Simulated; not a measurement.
System: fcc Au. Method: PBE (PAW).

Settings: plane-wave cutoff 520 eV, 28×28×28 k mesh, Fermi–Dirac smearing of a width set by the program, scalar-relativistic PAW data made under PBE.

Computed at the level's own relaxed cell.

```yaml
crystal:
  lattice:
    - [0.00000, 2.07915, 2.07915]
    - [2.07915, 0.00000, 2.07915]
    - [2.07915, 2.07915, 0.00000]
  atoms:
    - { symbol: Au, position: [0.00000, 0.00000, 0.00000] }
```

Question: Give the elastic tensor (Voigt notation, GPa, ions relaxed, in the Cartesian axes of the cell as printed).

Answer: 
```
  156.7   130.8   130.8     0.0     0.0     0.0
  130.8   156.7   130.8     0.0     0.0     0.0
  130.8   130.8   156.7     0.0     0.0     0.0
    0.0     0.0     0.0    30.3     0.0     0.0
    0.0     0.0     0.0     0.0    30.3     0.0
    0.0     0.0     0.0     0.0     0.0    30.3
```

Measured, for comparison: elastic constant C11 202 GPa, elastic constant C12 170 GPa, elastic constant C44 45.4 GPa (0 K, extrapolated to 0 K; zero-point effects included; as tabulated in Malica and Corso (2021), arXiv:2109.00459). Computed (rounded) less measured: elastic constant C11 -22 %, elastic constant C12 -23 %, elastic constant C44 -33 %.

Spin–orbit coupling is not included; it can shift volumes and moduli of such heavy elements.
